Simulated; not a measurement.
# B₂O (triplet): PBE, r2SCAN, PBE0, B3LYP, wB97M-V, B2PLYP over vertical spin and charge gaps, cc-pVTZ

How well do these functionals follow the top wave-function level for B₂O (triplet) over vertical spin and charge gaps?

The runs use an electronic-structure code, Gaussian basis; cc-pVTZ, all electrons in the functionals, frozen cores in the correlation of double hybrids and RPA.

Plan: PBE, r2SCAN, PBE0, B3LYP, wB97M-V, B2PLYP, at charge 0, triplet; charge 0, singlet; charge 0, quintet; charge 1, doublet; charge 1, quartet.

9 further runs of the same task are left out: 3 for a known fault of the program, 6 set aside as unsound or not needed.

### 1 What is computed

The geometry is a PBE0/def2-TZVP stationary point (not a proven minimum).

3 atoms, charge 0, spin multiplicity 3.

Atoms are counted from 1 here; the program's logs count them from 0.

Bond lengths: B1–B2 1.619 Å, B2–O3 1.208 Å. Angles: B1–B2–O3 180.0°.

No dispersion term is added; wB97M-V holds VV10 nonlocal correlation. B3LYP takes the VWN-RPA correlation.

The geometry shown and the zero of energy belong to the point charge 0, triplet. The yardstick, UCCSDT(Q), and other wave-function levels (R restricted, U unrestricted, valence and pair active spaces) come from earlier runs.

### 2 PBE, charge 0, triplet

Contents of in.yaml:

```yaml
crystal:
  periodic: [false, false, false]
  atoms:
    - {symbol: B, position_ang: [0.000000, 0.000000, 1.482400]}
    - {symbol: B, position_ang: [0.000000, 0.000000, -0.137000]}
    - {symbol: O, position_ang: [0.000000, 0.000000, -1.345400]}
basis:
  gaussian: {orbitals: cc-pVTZ}
magnetization: {spin_polarized: true, initial_magnetization: 2}
hamiltonian: {xc: {name: PBE}}
output: {orbitals: {seedname: orbitals}}
```

On the command line:

```sh
> dft run in.yaml --threads 2 --pin off --events-out ev --progress --plain --max-ram 24576MiB --backend cuda --devices 0, --max-vram 18GiB
```

Output, cut to the lines that bear on the results:

```text
Functional definition: PBE
  name "PBE"
  cite "Perdew, Burke & Ernzerhof, Phys. Rev. Lett. 77, 3865 (1996) doi:10.1103/PhysRevLett.77.3865"
  parent pbe
[...]
591 factors; their error is unknown
[...]
mean field -3392.59178342 eV, -124.6754484594 hartree, gradient 8.1e-6 eV, S^2 2.003420; 1 other end points of the search recorded, 0 dependent functions left out
reference -3392.59181575 eV, -124.6754496473 hartree; 10, 8 occupied and 80, 82 virtual orbitals, 591 factors
Total energy: -3392.59181575 eV, -124.6754496473 hartree
```

Run time: 8.5 s. Hardware: 1 × H100 (card shared with other runs) with 2 threads of AMD EPYC 7R13, shared host; peak host memory 0.77 GiB.

From the report: ⟨S²⟩ of the determinant 2.003 (pure triplet: 2.00).

### 3 PBE, charge 0, singlet

in.yaml, as its differences from that of step 2:

```diff
@@ -8,3 +8,3 @@
   gaussian: {orbitals: cc-pVTZ}
-magnetization: {spin_polarized: true, initial_magnetization: 2}
+magnetization: {spin_polarized: true, initial_magnetization: 0}
 hamiltonian: {xc: {name: PBE}}
```

On the command line:

```sh
> dft run in.yaml --threads 1 --pin off --events-out ev --progress --plain --max-ram 4096MiB --backend cpu
```

Output, cut to the lines that bear on the results:

```text
Functional definition: PBE
  name "PBE"
  cite "Perdew, Burke & Ernzerhof, Phys. Rev. Lett. 77, 3865 (1996) doi:10.1103/PhysRevLett.77.3865"
  parent pbe
[...]
591 factors; their error is unknown
[...]
mean field -3392.83661774 eV, -124.6844459545 hartree, gradient 2.6e-5 eV, S^2 0.589899; 12 other end points of the search recorded, 0 dependent functions left out
reference -3392.83664883 eV, -124.6844470974 hartree; 9, 9 occupied and 81, 81 virtual orbitals, 591 factors
Total energy: -3392.83664883 eV, -124.6844470974 hartree
```

Wall time 6.5 s (1 thread of AMD EPYC 7R13, shared host).

From the report: ⟨S²⟩ of the determinant 0.590 (pure singlet: 0.00). The determinant is far from a pure spin state, so its energy mixes those of several spin states (harmless only where they are near-degenerate, as at dissociation).

From charge 0, triplet: -23.6 kJ/mol.

### 4 PBE, charge 0, quintet

in.yaml, as its differences from that of step 3:

```diff
@@ -8,3 +8,3 @@
   gaussian: {orbitals: cc-pVTZ}
-magnetization: {spin_polarized: true, initial_magnetization: 0}
+magnetization: {spin_polarized: true, initial_magnetization: 4}
 hamiltonian: {xc: {name: PBE}}
```

On the command line:

```sh
> dft run in.yaml --threads 2 --pin off --events-out ev --progress --plain --max-ram 24576MiB --backend cuda --devices 0, --max-vram 18GiB
```

Output, cut to the lines that bear on the results:

```text
Functional definition: PBE
  name "PBE"
  cite "Perdew, Burke & Ernzerhof, Phys. Rev. Lett. 77, 3865 (1996) doi:10.1103/PhysRevLett.77.3865"
  parent pbe
[...]
591 factors; their error is unknown
[...]
mean field -3388.14035206 eV, -124.5118613741 hartree, gradient 5.8e-6 eV, S^2 6.002739; 6 other end points of the search recorded, 0 dependent functions left out
reference -3388.14038288 eV, -124.5118625070 hartree; 11, 7 occupied and 79, 83 virtual orbitals, 591 factors
Total energy: -3388.14038288 eV, -124.5118625070 hartree
```

Run time: 7 s. Hardware: 1 × H100 (card shared with other runs) with 2 threads of AMD EPYC 7R13, shared host; peak host memory 0.76 GiB.

From the report: ⟨S²⟩ of the determinant 6.003 (pure quintet: 6.00).

From charge 0, triplet: +429.5 kJ/mol.

### 5 PBE, charge 1, doublet

in.yaml, as its differences from that of step 4:

```diff
@@ -8,3 +8,4 @@
   gaussian: {orbitals: cc-pVTZ}
-magnetization: {spin_polarized: true, initial_magnetization: 4}
+total_charge: 1
+magnetization: {spin_polarized: true, initial_magnetization: 1}
 hamiltonian: {xc: {name: PBE}}
```

The command is unchanged.

Output, cut to the lines that bear on the results:

```text
Functional definition: PBE
  name "PBE"
  cite "Perdew, Burke & Ernzerhof, Phys. Rev. Lett. 77, 3865 (1996) doi:10.1103/PhysRevLett.77.3865"
  parent pbe
[...]
591 factors; their error is unknown
[...]
mean field -3383.16636934 eV, -124.3290708806 hartree, gradient 2.0e-5 eV, S^2 0.762819; 2 other end points of the search recorded, 0 dependent functions left out
reference -3383.16640483 eV, -124.3290721848 hartree; 9, 8 occupied and 81, 82 virtual orbitals, 591 factors
Total energy: -3383.16640483 eV, -124.3290721848 hartree
```

It took 11 s on 1 × H100 (card shared with other runs) with 2 threads of AMD EPYC 7R13, shared host; peak host memory 0.76 GiB.

From the report: ⟨S²⟩ of the determinant 0.763 (pure doublet: 0.75).

From charge 0, triplet: +909.4 kJ/mol.

### 6 PBE, charge 1, quartet

in.yaml, as its differences from that of step 5:

```diff
@@ -9,3 +9,3 @@
 total_charge: 1
-magnetization: {spin_polarized: true, initial_magnetization: 1}
+magnetization: {spin_polarized: true, initial_magnetization: 3}
 hamiltonian: {xc: {name: PBE}}
```

Same command.

Output, cut to the lines that bear on the results:

```text
Functional definition: PBE
  name "PBE"
  cite "Perdew, Burke & Ernzerhof, Phys. Rev. Lett. 77, 3865 (1996) doi:10.1103/PhysRevLett.77.3865"
  parent pbe
[...]
591 factors; their error is unknown
[...]
mean field -3379.60229275 eV, -124.1980934818 hartree, gradient 2.6e-5 eV, S^2 3.753186; 12 other end points of the search recorded, 0 dependent functions left out
reference -3379.60232697 eV, -124.1980947393 hartree; 10, 7 occupied and 80, 83 virtual orbitals, 591 factors
Total energy: -3379.60232697 eV, -124.1980947393 hartree
```

It took 22 s on 1 × H100 (card shared with other runs) with 2 threads of AMD EPYC 7R13, shared host; peak host memory 0.77 GiB.

From the report: ⟨S²⟩ of the determinant 3.753 (pure quartet: 3.75).

From charge 0, triplet: +1253.3 kJ/mol.

### 7 r2SCAN, charge 0, triplet

in.yaml, as its differences from that of step 6:

```diff
@@ -8,5 +8,3 @@
   gaussian: {orbitals: cc-pVTZ}
-total_charge: 1
-magnetization: {spin_polarized: true, initial_magnetization: 3}
-hamiltonian: {xc: {name: PBE}}
-output: {orbitals: {seedname: orbitals}}
+magnetization: {spin_polarized: true, initial_magnetization: 2}
+hamiltonian: {xc: {name: r2SCAN}}
```

The command is unchanged.

Output, cut to the lines that bear on the results:

```text
Functional definition: r2SCAN
  name "r2SCAN"
  cite "Furness, Kaplan, Ning, Perdew & Sun, J. Phys. Chem. Lett. 11, 8208 (2020) doi:10.1021/acs.jpclett.0c02405"
  cite "Furness, Kaplan, Ning, Perdew & Sun, J. Phys. Chem. Lett. 11, 9248 (2020) doi:10.1021/acs.jpclett.0c03077"
  parent r2scan
[...]
591 factors; their error is unknown
[...]
mean field -3395.16206575 eV, -124.7699045926 hartree, gradient 5.3e-5 eV, S^2 2.004369; 1 other end points of the search recorded, 0 dependent functions left out
reference -3395.16207781 eV, -124.7699050359 hartree; 10, 8 occupied and 80, 82 virtual orbitals, 591 factors
Total energy: -3395.16207781 eV, -124.7699050359 hartree
```

It took 10 s on 1 × H100 (card shared with other runs) with 2 threads of AMD EPYC 7R13, shared host; peak host memory 0.78 GiB.

From the report: ⟨S²⟩ of the determinant 2.004 (pure triplet: 2.00).

### 8 r2SCAN, charge 0, singlet

in.yaml, as its differences from that of step 7:

```diff
@@ -8,3 +8,3 @@
   gaussian: {orbitals: cc-pVTZ}
-magnetization: {spin_polarized: true, initial_magnetization: 2}
+magnetization: {spin_polarized: true, initial_magnetization: 0}
 hamiltonian: {xc: {name: r2SCAN}}
```

On the command line:

```sh
> dft run in.yaml --threads 1 --pin off --events-out ev --progress --plain --max-ram 4096MiB --backend cpu
```

Output, cut to the lines that bear on the results:

```text
Functional definition: r2SCAN
  name "r2SCAN"
  cite "Furness, Kaplan, Ning, Perdew & Sun, J. Phys. Chem. Lett. 11, 8208 (2020) doi:10.1021/acs.jpclett.0c02405"
  cite "Furness, Kaplan, Ning, Perdew & Sun, J. Phys. Chem. Lett. 11, 9248 (2020) doi:10.1021/acs.jpclett.0c03077"
  parent r2scan
[...]
591 factors; their error is unknown
[...]
mean field -3395.27069992 eV, -124.7738968250 hartree, gradient 9.9e-6 eV, S^2 0.699786; 10 other end points of the search recorded, 0 dependent functions left out
reference -3395.27071170 eV, -124.7738972578 hartree; 9, 9 occupied and 81, 81 virtual orbitals, 591 factors
Total energy: -3395.27071170 eV, -124.7738972578 hartree
```

Wall time 13 s (1 thread of AMD EPYC 7R13, shared host).

From the report: ⟨S²⟩ of the determinant 0.700 (pure singlet: 0.00). The determinant is far from a pure spin state, so its energy mixes those of several spin states (harmless only where they are near-degenerate, as at dissociation).

From charge 0, triplet: -10.5 kJ/mol.

### 9 r2SCAN, charge 0, quintet

in.yaml, as its differences from that of step 8:

```diff
@@ -8,3 +8,4 @@
   gaussian: {orbitals: cc-pVTZ}
-magnetization: {spin_polarized: true, initial_magnetization: 0}
+magnetization: {spin_polarized: true, initial_magnetization: 4}
 hamiltonian: {xc: {name: r2SCAN}}
+output: {forces: true}
```

On the command line:

```sh
> dft run in.yaml --threads 2 --pin off --events-out ev --progress --plain --max-ram 24576MiB --backend cuda --devices 0, --max-vram 18GiB
```

Output:

```text
Functional definition: r2SCAN
  name "r2SCAN"
  cite "Furness, Kaplan, Ning, Perdew & Sun, J. Phys. Chem. Lett. 11, 8208 (2020) doi:10.1021/acs.jpclett.0c02405"
  cite "Furness, Kaplan, Ning, Perdew & Sun, J. Phys. Chem. Lett. 11, 9248 (2020) doi:10.1021/acs.jpclett.0c03077"
  parent r2scan
  parameter k0 = 0.174
  parameter k1 = 0.065
  parameter a1 = 4.9479
  exchange = r2scan_x(k0 = k0, k1 = k1, a1 = a1)
  correlation = r2scan_c
591 factors; their error is unknown
mean field evaluation 1: about -3389.3802 eV, gradient 1.9e1 eV
mean field evaluation 2: about -3389.7286 eV, gradient 1.8e1 eV
mean field evaluation 4: about -3390.9864 eV, gradient 1.4e0 eV
mean field evaluation 8: about -3391.0035 eV, gradient 1.7e-2 eV
mean field evaluation 16: about -3390.9891 eV, gradient 8.6e-5 eV
mean field evaluation 32: about -3390.0609 eV, gradient 1.6e0 eV
mean field -3390.98907182 eV, -124.6165498945 hartree, gradient 3.0e-5 eV, S^2 6.005173; 4 other end points of the search recorded, 0 dependent functions left out
the calculation of the forces begins
reference -3390.98908338 eV, -124.6165503193 hartree; 11, 7 occupied and 79, 83 virtual orbitals, 591 factors
Total energy: -3390.98908338 eV, -124.6165503193 hartree
Atom 0 at     0.000000     0.000000     1.482400 Å, force     0.000000     0.000000    -2.348974 eV/Å
Atom 1 at     0.000000     0.000000    -0.137000 Å, force     0.000000    -0.000000    13.614995 eV/Å
Atom 2 at     0.000000     0.000000    -1.345400 Å, force    -0.000000     0.000000   -11.266021 eV/Å
Dipole moment:     0.000000    -0.000000    -0.357702 e Å
```

Run time: 9.5 s. Hardware: 1 × H100 (card shared with other runs) with 2 threads of AMD EPYC 7R13, shared host; peak host memory 0.78 GiB.

From the report: ⟨S²⟩ of the determinant 6.005 (pure quintet: 6.00).

From charge 0, triplet: +402.6 kJ/mol.

### 10 r2SCAN, charge 1, doublet

in.yaml, as its differences from that of step 9:

```diff
@@ -8,3 +8,4 @@
   gaussian: {orbitals: cc-pVTZ}
-magnetization: {spin_polarized: true, initial_magnetization: 4}
+total_charge: 1
+magnetization: {spin_polarized: true, initial_magnetization: 1}
 hamiltonian: {xc: {name: r2SCAN}}
```

The command is unchanged.

Output:

```text
Functional definition: r2SCAN
  name "r2SCAN"
  cite "Furness, Kaplan, Ning, Perdew & Sun, J. Phys. Chem. Lett. 11, 8208 (2020) doi:10.1021/acs.jpclett.0c02405"
  cite "Furness, Kaplan, Ning, Perdew & Sun, J. Phys. Chem. Lett. 11, 9248 (2020) doi:10.1021/acs.jpclett.0c03077"
  parent r2scan
  parameter k0 = 0.174
  parameter k1 = 0.065
  parameter a1 = 4.9479
  exchange = r2scan_x(k0 = k0, k1 = k1, a1 = a1)
  correlation = r2scan_c
591 factors; their error is unknown
mean field evaluation 1: about -3354.7688 eV, gradient 8.1e1 eV
mean field evaluation 2: about -3039.4277 eV, gradient 1.8e2 eV
mean field evaluation 4: about -3301.2973 eV, gradient 1.1e2 eV
mean field evaluation 8: about -3385.5394 eV, gradient 1.7e0 eV
mean field evaluation 16: about -3385.5460 eV, gradient 1.3e-2 eV
mean field evaluation 32: about -3383.0069 eV, gradient 1.4e-1 eV
mean field -3385.54603308 eV, -124.4165219102 hartree, gradient 4.6e-5 eV, S^2 0.772300; 2 other end points of the search recorded, 0 dependent functions left out
the calculation of the forces begins
reference -3385.54604570 eV, -124.4165223740 hartree; 9, 8 occupied and 81, 82 virtual orbitals, 591 factors
Total energy: -3385.54604570 eV, -124.4165223740 hartree
Atom 0 at     0.000000     0.000000     1.482400 Å, force    -0.000000     0.000000     0.857270 eV/Å
Atom 1 at     0.000000     0.000000    -0.137000 Å, force     0.000000    -0.000000    -1.287394 eV/Å
Atom 2 at     0.000000     0.000000    -1.345400 Å, force     0.000000    -0.000000     0.430125 eV/Å
Dipole moment:     0.000000    -0.000000     1.493722 e Å
```

It took 12 s on 1 × H100 (card shared with other runs) with 2 threads of AMD EPYC 7R13, shared host; peak host memory 0.78 GiB.

From the report: ⟨S²⟩ of the determinant 0.772 (pure doublet: 0.75).

From charge 0, triplet: +927.8 kJ/mol.

### 11 r2SCAN, charge 1, quartet

in.yaml, as its differences from that of step 10:

```diff
@@ -9,4 +9,3 @@
 total_charge: 1
-magnetization: {spin_polarized: true, initial_magnetization: 1}
+magnetization: {spin_polarized: true, initial_magnetization: 3}
 hamiltonian: {xc: {name: r2SCAN}}
-output: {forces: true}
```

Launched as before.

Output, cut to the lines that bear on the results:

```text
Functional definition: r2SCAN
  name "r2SCAN"
  cite "Furness, Kaplan, Ning, Perdew & Sun, J. Phys. Chem. Lett. 11, 8208 (2020) doi:10.1021/acs.jpclett.0c02405"
  cite "Furness, Kaplan, Ning, Perdew & Sun, J. Phys. Chem. Lett. 11, 9248 (2020) doi:10.1021/acs.jpclett.0c03077"
  parent r2scan
[...]
591 factors; their error is unknown
[...]
mean field -3382.41465387 eV, -124.3014458466 hartree, gradient 2.9e-5 eV, S^2 3.756653; 6 other end points of the search recorded, 0 dependent functions left out
reference -3382.41466628 eV, -124.3014463028 hartree; 10, 7 occupied and 80, 83 virtual orbitals, 591 factors
Total energy: -3382.41466628 eV, -124.3014463028 hartree
```

Run time: 11 s. Hardware: 1 × H100 (card shared with other runs) with 2 threads of AMD EPYC 7R13, shared host; peak host memory 0.78 GiB.

From the report: ⟨S²⟩ of the determinant 3.757 (pure quartet: 3.75).

From charge 0, triplet: +1229.9 kJ/mol.

### 12 PBE0, charge 0, triplet

in.yaml, as its differences from that of step 11:

```diff
@@ -8,4 +8,4 @@
   gaussian: {orbitals: cc-pVTZ}
-total_charge: 1
-magnetization: {spin_polarized: true, initial_magnetization: 3}
-hamiltonian: {xc: {name: r2SCAN}}
+magnetization: {spin_polarized: true, initial_magnetization: 2}
+hamiltonian: {xc: {name: PBE0}}
+output: {orbitals: {seedname: orbitals}}
```

Launched as before.

Output, cut to the lines that bear on the results:

```text
Functional definition: PBE0
  name "PBE0"
  cite "Adamo & Barone, J. Chem. Phys. 110, 6158 (1999) doi:10.1063/1.478522"
  cite "Perdew, Burke & Ernzerhof, Phys. Rev. Lett. 77, 3865 (1996) doi:10.1103/PhysRevLett.77.3865"
  parent pbe
[...]
591 factors; their error is unknown
[...]
mean field -3392.70658741 eV, -124.6796674282 hartree, gradient 4.5e-5 eV, S^2 2.003177; 0 other end points of the search recorded, 0 dependent functions left out
reference -3392.70661216 eV, -124.6796683379 hartree; 10, 8 occupied and 80, 82 virtual orbitals, 591 factors
Total energy: -3392.70661216 eV, -124.6796683379 hartree
```

It took 8 s on 1 × H100 (card shared with other runs) with 2 threads of AMD EPYC 7R13, shared host; peak host memory 0.77 GiB.

From the report: ⟨S²⟩ of the determinant 2.003 (pure triplet: 2.00).

### 13 PBE0, charge 0, singlet

in.yaml, as its differences from that of step 12:

```diff
@@ -8,3 +8,3 @@
   gaussian: {orbitals: cc-pVTZ}
-magnetization: {spin_polarized: true, initial_magnetization: 2}
+magnetization: {spin_polarized: true, initial_magnetization: 0}
 hamiltonian: {xc: {name: PBE0}}
```

On the command line:

```sh
> dft run in.yaml --threads 1 --pin off --events-out ev --progress --plain --max-ram 4096MiB --backend cpu
```

Output, cut to the lines that bear on the results:

```text
Functional definition: PBE0
  name "PBE0"
  cite "Adamo & Barone, J. Chem. Phys. 110, 6158 (1999) doi:10.1063/1.478522"
  cite "Perdew, Burke & Ernzerhof, Phys. Rev. Lett. 77, 3865 (1996) doi:10.1103/PhysRevLett.77.3865"
  parent pbe
[...]
591 factors; their error is unknown
[...]
mean field -3392.92033459 eV, -124.6875224921 hartree, gradient 1.4e-5 eV, S^2 0.603783; 5 other end points of the search recorded, 0 dependent functions left out
reference -3392.92035852 eV, -124.6875233715 hartree; 9, 9 occupied and 81, 81 virtual orbitals, 591 factors
Total energy: -3392.92035852 eV, -124.6875233715 hartree
```

It took 2.6 s on 1 thread of AMD EPYC 7R13, shared host.

From the report: ⟨S²⟩ of the determinant 0.604 (pure singlet: 0.00). The determinant is far from a pure spin state, so its energy mixes those of several spin states (harmless only where they are near-degenerate, as at dissociation).

From charge 0, triplet: -20.6 kJ/mol.

### 14 PBE0, charge 0, quintet

in.yaml, as its differences from that of step 13:

```diff
@@ -8,4 +8,4 @@
   gaussian: {orbitals: cc-pVTZ}
-magnetization: {spin_polarized: true, initial_magnetization: 0}
+magnetization: {spin_polarized: true, initial_magnetization: 4}
 hamiltonian: {xc: {name: PBE0}}
-output: {orbitals: {seedname: orbitals}}
+output: {forces: true, orbitals: {seedname: orbitals}}
```

On the command line:

```sh
> dft run in.yaml --threads 2 --pin off --events-out ev --progress --plain --max-ram 24576MiB --backend cuda --devices 0, --max-vram 18GiB
```

Output, cut to the lines that bear on the results:

```text
Functional definition: PBE0
  name "PBE0"
  cite "Adamo & Barone, J. Chem. Phys. 110, 6158 (1999) doi:10.1063/1.478522"
  cite "Perdew, Burke & Ernzerhof, Phys. Rev. Lett. 77, 3865 (1996) doi:10.1103/PhysRevLett.77.3865"
  parent pbe
[...]
591 factors; their error is unknown
[...]
mean field -3388.55108024 eV, -124.5269553565 hartree, gradient 1.7e-5 eV, S^2 6.003631; 1 other end points of the search recorded, 0 dependent functions left out
[...]
reference -3388.55110349 eV, -124.5269562107 hartree; 11, 7 occupied and 79, 83 virtual orbitals, 591 factors
Total energy: -3388.55110349 eV, -124.5269562107 hartree
Atom 0 at     0.000000     0.000000     1.482400 Å, force    -0.000000     0.000000    -2.536257 eV/Å
Atom 1 at     0.000000     0.000000    -0.137000 Å, force     0.000000    -0.000000    13.610637 eV/Å
Atom 2 at     0.000000     0.000000    -1.345400 Å, force    -0.000000     0.000000   -11.074380 eV/Å
Dipole moment:     0.000000    -0.000000    -0.356117 e Å
```

Wall time 4.4 s (1 × H100 (card shared with other runs) with 2 threads of AMD EPYC 7R13, shared host); peak host memory 0.79 GiB.

From the report: ⟨S²⟩ of the determinant 6.004 (pure quintet: 6.00).

From charge 0, triplet: +400.9 kJ/mol.

[end of part 1 of 3]
